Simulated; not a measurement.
Data sheet: W (DFT)

W:
```cif
data_W
_chemical_formula_sum 'W1'
_space_group_name_H-M_alt 'P 1'
_space_group_IT_number 1
_cell_length_a 2.71574
_cell_length_b 2.71574
_cell_length_c 2.71574
_cell_angle_alpha 109.471
_cell_angle_beta 109.471
_cell_angle_gamma 109.471
loop_
_space_group_symop_operation_xyz
  'x, y, z'
loop_
_atom_site_label
_atom_site_type_symbol
_atom_site_fract_x
_atom_site_fract_y
_atom_site_fract_z
_atom_site_occupancy
W1 W 0.00000 0.00000 0.00000 1
```

Space group Im-3m (No. 229), bcc (W type); conventional cell a = b = c = 3.1359 Å, α = β = γ = 90.00°.

Method: plane-wave PAW LDA. Geometry: relaxed at this level of theory. Other levels are named where they apply.

**Cell and energy**

* **Volume per atom**: 15.42 Å³
* **Density**: 19.80 g/cm³

**Electronic structure**

- Electronic character: metallic (no gap)
- Density of states at the Fermi level: 0.43 states/eV per atom (mean over ±0.08 eV)

**Mechanics**

- Bulk modulus (Birch–Murnaghan fit) = 335 GPa
- Pressure derivative B′ = 4.0
- Elastic constants (relaxed ions, GPa) = C11 = 566, C12 = 219, C44 = 150
- Mechanical stability = stable (all eigenvalues of C positive)
- Hill bulk and shear moduli = 335 and 159 GPa
- Young's modulus = 412 GPa
- Poisson's ratio = 0.30
- Debye temperature from the elastic constants = 378 K

Measured values beside these (the calculation is for a static lattice, so differences also hold thermal and zero-point effects unless the basis says static lattice):

| quantity | measured | LDA | basis and source |
|---|---|---|---|
| a (Å) | 3.160 | 3.136 | static lattice; 0 K; static lattice: zero-point anharmonic expansion removed; as given in Daniel Mejia-Rodriguez, S. B. Trickey, Physical review. B. (2018), arXiv:1807.09216 |
| B₀ (GPa) | 312 | 335 | static lattice; 0 K; zero-point energy and finite temperature contributions removed; as given in Vázquez-Parga, Fernández-Martínez, Viñes, J. Chem. Theory Comput. (2023), doi:10.1021/acs.jctc.3c00612 |
| C11 (GPa) | 533 | 566 | 0 K or low temperature; 0 K; extrapolated to 0 K; zero-point effects included; as given in Rui Wang, Xiaoxiao Ma, Linfeng Zhang et al., Physical Review Materials (2022), arXiv:2209.12322 |
| C12 (GPa) | 205 | 219 | 0 K or low temperature; 0 K; extrapolated to 0 K; zero-point effects included; as given in Rui Wang, Xiaoxiao Ma, Linfeng Zhang et al., Physical Review Materials (2022), arXiv:2209.12322 |
| C44 (GPa) | 163 | 150 | 0 K or low temperature; 0 K; extrapolated to 0 K; zero-point effects included; as given in Rui Wang, Xiaoxiao Ma, Linfeng Zhang et al., Physical Review Materials (2022), arXiv:2209.12322 |

The cell was relaxed with LDA under the symmetry of its start. No spin polarisation was allowed. As this level gives no gap, shear constants depend on the k-mesh and smearing (Fermi–Dirac, 0.1 eV here). Scalar-relativistic: spin–orbit coupling is off unless named, which matters more the heavier the elements.

Potentials: the later of the program's two PAW sets.
